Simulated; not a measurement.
**SiNH (singlet): correlated methods under varied settings at scale of all distances = 0.887**

What do other methods and options give for SiNH (singlet) at this geometry, and how long do they take?

Method: the settings change from run to run; program: unnamed code, Gaussian basis.

17 further runs of the same task are left out: 3 for a known fault of the program, 13 that didn't finish, 1 set aside as unsound or not needed.

## (1) The system

The geometry derives from a PBE0/def2-TZVP stationary point (not a proven minimum). All distances are scaled together.

3 atoms, charge 0, spin multiplicity 1.

Atoms are counted from 1 here; the program's logs count them from 0.

Bond lengths: Si1–N2 1.371 Å, N2–H3 0.887 Å. Angles: Si1–N2–H3 180.0°.

Geometry (Å):

```mol
HNSi
  3D, bonds by distance, orders not assigned

  3  2  0  0  0  0  0  0  0  0999 V2000
    0.0000    0.0000    1.2095 Si  0  0
    0.0000    0.0000   -0.1614 N   0  0
    0.0000    0.0000   -1.0481 H   0  0
  1  2  8  0
  2  3  8  0
M  END
```

## (2) HF/6-31G

in.yaml reads:

```yaml
crystal:
  periodic: [false, false, false]
  atoms:
    - {symbol: Si, position_ang: [0.000000, 0.000000, 1.209540]}
    - {symbol: N, position_ang: [0.000000, 0.000000, -0.161440]}
    - {symbol: H, position_ang: [0.000000, 0.000000, -1.048100]}
basis:
  gaussian: {orbitals: 6-31G}
magnetization: {spin_polarized: true, initial_magnetization: 0}
hamiltonian: {xc: hf}
output: {forces: true, orbitals: {seedname: orbitals}}
```

Started as:

```bash
dft run in.yaml --threads 1 --pin off --events-out ev --progress --plain --max-ram 2393MiB
```

The program printed:

```text
Functional definition: HF
  name "HF"
  cite "Fock, Z. Phys. 61, 126 (1930) doi:10.1007/BF01340294"
  parent pbe
  exchange = exact_x
  correlation = 0
307 factors; integrals over basis functions are off by at most 1.9e-4 eV
mean field evaluation 1: about -9351.6654 eV, gradient 2.8e1 eV
mean field evaluation 2: about -9351.6727 eV, gradient 2.8e1 eV
mean field evaluation 4: about -9355.2538 eV, gradient 1.4e0 eV
mean field evaluation 8: about -9355.2707 eV, gradient 2.2e-5 eV
mean field -9355.27072041 eV, -343.7998577448 hartree, gradient 1.4e-5 eV, S^2 0.000000; 0 other end points of the search recorded, 0 dependent functions left out
the calculation of the forces begins
reference -9355.27072041 eV, -343.7998577448 hartree; 11, 11 occupied and 13, 13 virtual orbitals, 307 factors
Total energy: -9355.27072041 eV, -343.7998577448 hartree
Atom 0 at     0.000000     0.000000     1.209540 Å, force     0.000000    -0.000000    18.624922 eV/Å
Atom 1 at     0.000000     0.000000    -0.161440 Å, force     0.000000     0.000000   -11.370212 eV/Å
Atom 2 at     0.000000     0.000000    -1.048100 Å, force    -0.000000    -0.000000    -7.254710 eV/Å
Dipole moment:    -0.000000    -0.000000    -0.051324 e Å
```

Run time: 1.4 s. Hardware: 1 thread of Intel Xeon at 2.50GHz, shared host.

From the report: ⟨S²⟩ of the determinant 0.000 (pure singlet: 0.00).

## (3) CASSCF(6,5)/cc-pVDZ

in.yaml reads:

```yaml
crystal:
  periodic: [false, false, false]
  atoms:
    - {symbol: Si, position_ang: [0.000000, 0.000000, 1.209540]}
    - {symbol: N, position_ang: [0.000000, 0.000000, -0.161440]}
    - {symbol: H, position_ang: [0.000000, 0.000000, -1.048100]}
basis:
  gaussian: {orbitals: cc-pVDZ}
correlation: {active_space: {window: {electrons: 6, orbitals: 5}}}
```

Same command.

The program printed:

```text
Functional definition: HF
  name "HF"
  cite "Fock, Z. Phys. 61, 126 (1930) doi:10.1007/BF01340294"
  parent pbe
  exchange = exact_x
  correlation = 0
363 factors; integrals over basis functions are off by at most 1.3e-3 eV
mean field evaluation 1: about -9353.7158 eV, gradient 4.1e1 eV
mean field evaluation 2: about -9353.7179 eV, gradient 4.1e1 eV
mean field evaluation 4: about -9357.3930 eV, gradient 2.3e0 eV
mean field evaluation 8: about -9357.4157 eV, gradient 4.5e-5 eV
mean field -9357.41566990 eV, -343.8786831847 hartree, gradient 1.3e-6 eV, S^2 0.000000; 0 other end points of the search recorded, 0 dependent functions left out
reference -9357.41566990 eV, -343.8786831847 hartree; 11, 11 occupied and 26, 26 virtual orbitals, 363 factors
state -9358.92921624 eV, -343.9343049868 hartree
Total energy: -9358.92921624 eV, -343.9343049868 hartree
```

Wall time 3.3 s (1 thread of Intel Xeon at 2.50GHz, shared host).

From the report: 100 determinants; active occupations 2.00, 1.96, 1.96, 0.04, 0.04.

## (4) CASSCF(4,4)/6-31G

Edit in.yaml of step 3 so:

```diff
@@ -7,3 +7,3 @@
 basis:
-  gaussian: {orbitals: cc-pVDZ}
-correlation: {active_space: {window: {electrons: 6, orbitals: 5}}}
+  gaussian: {orbitals: 6-31G}
+correlation: {active_space: {window: {electrons: 4, orbitals: 4}, states: [{multiplicity: 1, weights: [1, 1, 1, 0.5]}], root: 0}}
```

Same command.

The program printed:

```text
Functional definition: HF
  name "HF"
  cite "Fock, Z. Phys. 61, 126 (1930) doi:10.1007/BF01340294"
  parent pbe
  exchange = exact_x
  correlation = 0
503 factors; integrals over basis functions are off by at most 5.2e-8 eV
mean field evaluation 1: about -9351.6651 eV, gradient 4.0e1 eV
mean field evaluation 2: about -9351.6727 eV, gradient 4.0e1 eV
mean field evaluation 4: about -9355.2539 eV, gradient 1.9e0 eV
mean field evaluation 8: about -9355.2708 eV, gradient 1.5e-5 eV
mean field -9355.27076149 eV, -343.7998592546 hartree, gradient 2.5e-6 eV, S^2 0.000000; 0 other end points of the search recorded, 0 dependent functions left out
reference -9355.27076149 eV, -343.7998592546 hartree; 11, 11 occupied and 13, 13 virtual orbitals, 503 factors
state -9356.17900474 eV, -343.8332365784 hartree
state -9349.78539035 eV, -343.5982755831 hartree
state -9349.69044734 eV, -343.5947864921 hartree
state -9349.69044734 eV, -343.5947864921 hartree
an earlier search ended where averaged states of different weights were degenerate, so these states were given the mean of their weights and the orbitals were optimised with it
Total energy: -9356.17900474 eV, -343.8332365784 hartree
```

Wall time 2.5 s (1 thread of Intel Xeon at 2.50GHz, shared host).

From the report: 36 determinants; active occupations (of the averaged states) 1.61, 1.61, 0.39, 0.39.

## (5) NEVPT4(SD)(8,6)/cc-pVDZ

in.yaml reads:

```yaml
crystal:
  periodic: [false, false, false]
  atoms:
    - {symbol: Si, position_ang: [0.000000, 0.000000, 1.209540]}
    - {symbol: N, position_ang: [0.000000, 0.000000, -0.161440]}
    - {symbol: H, position_ang: [0.000000, 0.000000, -1.048100]}
basis:
  gaussian: {orbitals: cc-pVDZ}
correlation: {method: fic_nevpt4_sd, electrons: valence, active_space: {window: {electrons: 8, orbitals: 6}, states: [{multiplicity: 1, weights: [0.5, 0.5, 0.5]}, {multiplicity: 3, weights: [1]}]}}
```

The command is unchanged.

The program printed, cut to the lines that bear on the results:

```text
Functional definition: HF
  name "HF"
  cite "Fock, Z. Phys. 61, 126 (1930) doi:10.1007/BF01340294"
  parent pbe
[...]
662 factors; integrals over basis functions are off by at most 1.8e-7 eV
[...]
mean field -9357.41578933 eV, -343.8786875736 hartree, gradient 1.4e-6 eV, S^2 0.000000; 0 other end points of the search recorded, 0 dependent functions left out
reference -9357.41578933 eV, -343.8786875736 hartree; 11, 11 occupied and 26, 26 virtual orbitals, 662 factors
state -9358.49523752 eV, -343.9183565629 hartree
state -9352.08293019 eV, -343.6827086150 hartree
state -9351.96704668 eV, -343.6784499746 hartree
state -9358.49523752 eV, -343.9183565629 hartree; corrected -9364.46718516 eV, -344.1378215907 hartree
state -9352.08293019 eV, -343.6827086150 hartree; corrected -9357.78621530 eV, -343.8923004769 hartree
state -9351.96704668 eV, -343.6784499746 hartree; corrected -9357.75040878 eV, -343.8909846115 hartree
state -9353.65884818 eV, -343.7406225330 hartree
state -9353.65884818 eV, -343.7406225330 hartree; corrected -9359.33643968 eV, -343.9492701722 hartree
Total energy: -9359.73533772 eV, -343.9639294047 hartree
```

Wall time 10 s (1 thread of Intel Xeon at 2.50GHz, shared host).

From the report: 113 determinants; active occupations (of the averaged states) 2.00, 1.86, 1.65, 1.57, 0.75, 0.17.

## (6) CASSCF(2,10)/6-31G

in.yaml reads:

```yaml
crystal:
  periodic: [false, false, false]
  atoms:
    - {symbol: Si, position_ang: [0.000000, 0.000000, 1.209540]}
    - {symbol: N, position_ang: [0.000000, 0.000000, -0.161440]}
    - {symbol: H, position_ang: [0.000000, 0.000000, -1.048100]}
basis:
  gaussian: {orbitals: 6-31G}
correlation: {active_space: {window: {electrons: 2, orbitals: 10}, states: [{multiplicity: 1, weights: [1, 0.5, 1]}, {multiplicity: 3, weights: [1]}], root: 0}}
```

Launched as before.

The program printed, cut to the lines that bear on the results:

```text
Functional definition: HF
  name "HF"
  cite "Fock, Z. Phys. 61, 126 (1930) doi:10.1007/BF01340294"
  parent pbe
[...]
503 factors; integrals over basis functions are off by at most 5.2e-8 eV
[...]
mean field -9355.27076149 eV, -343.7998592546 hartree, gradient 2.5e-6 eV, S^2 0.000000; 0 other end points of the search recorded, 0 dependent functions left out
reference -9355.27076149 eV, -343.7998592546 hartree; 11, 11 occupied and 13, 13 virtual orbitals, 503 factors
state -9355.66683528 eV, -343.8144146977 hartree
state -9349.66806993 eV, -343.5939641374 hartree
state -9347.07608067 eV, -343.4987102889 hartree
state -9350.40701913 eV, -343.6211200196 hartree
[...]
an earlier search ended where averaged states of different weights were degenerate, so these states were given the mean of their weights and the orbitals were optimised with it; in the result, neighbours among these states lie up to 2.6e0 eV apart
Total energy: -9355.66683528 eV, -343.8144146977 hartree
```

Run time: 46 s. Hardware: 1 thread of Intel Xeon at 2.50GHz, shared host.

From the report: 100 determinants; active occupations (of the averaged states) 1.27, 0.51, 0.21, 0.01, 0.00, 0.00, 0.00, 0.00, 0.00, 0.00.

## (7) The runs in one table

Where basis and cores are those of an earlier FCI/6-31G run (-9359.8619 eV), and the state is the same kind, the miss against it is given.

| level | correlated | functions | energy (eV) | from FCI (meV) | time |
| --- | --- | --- | --- | --- | --- |
| HF/6-31G |  | 24 | -9355.2707 | 4591.2 | 1.4 s |
| CASSCF(6,5)/cc-pVDZ |  | 37 | -9358.9292 |  | 3.3 s |
| CASSCF(4,4)/6-31G (lowest root of an average) |  | 24 | -9356.1790 |  | 2.5 s |
| NEVPT4(SD)(8,6)/cc-pVDZ (mean of several states) | valence | 37 | -9359.7353 |  | 10 s |
| CASSCF(2,10)/6-31G (lowest root of an average) |  | 24 | -9355.6668 |  | 46 s |

## (8) Summary of results

```
quantity                                                 value
    runs                                                     5
quickest                                       HF/6-31G, 1.4 s
 slowest  CASSCF(2,10)/6-31G (lowest root of an average), 46 s
```

In words: Total energies in different bases, with other cores or another treatment of relativity can't be set against each other. CASSCF(2,10)/6-31G (lowest root of an average) took 34 times as long as HF/6-31G; the jobs differ in more than the method. Hartree-Fock, CASSCF and CASCI lack dynamic correlation by design.
